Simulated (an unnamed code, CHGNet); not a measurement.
## Lattice parameter c of 2H-SiC: levels of theory against measurement

Reference value: 5.048 Å (measured, room temperature, no zero-point or thermal correction; as tabulated in Paulus et al. (1997), arXiv:cond-mat/9701136).

Question: What do CHGNet 0.3.0, LDA, PBE, PBEsol-D3(BJ), r²SCAN, B3LYP (VWN-RPA form), Hartree–Fock give, and how far is each from the reference?

Answer: 
```
level (code)                   value (Å)  difference (%)
-----------------------------  ---------  --------------
CHGNet 0.3.0                       5.075           +0.53
LDA (unnamed code)                       5.016           -0.63
PBE (unnamed code)                       5.074           +0.52
PBEsol-D3(BJ) (unnamed code)             5.018           -0.59
r²SCAN (unnamed code)                    5.048            0.00
B3LYP (VWN-RPA form) (unnamed code)      5.069           +0.42
Hartree–Fock (unnamed code)              5.056           +0.16
```

The reference is not for a static lattice or low temperature, so close values are not ranked against it.

The measured value isn't corrected to a static lattice, so vibrations enter the comparison.  Cutoffs and k meshes differ between the levels. The unnamed code's density-functional and Hartree–Fock values are scalar-relativistic unless marked +SOC, with PAW data made under PBE.

Machine-learned potentials (CHGNet 0.3.0) are trained on DFT data: a solid inside that data is no test of them.

Differences are worked out from the printed values.

The unnamed code is a program for electronic structure.
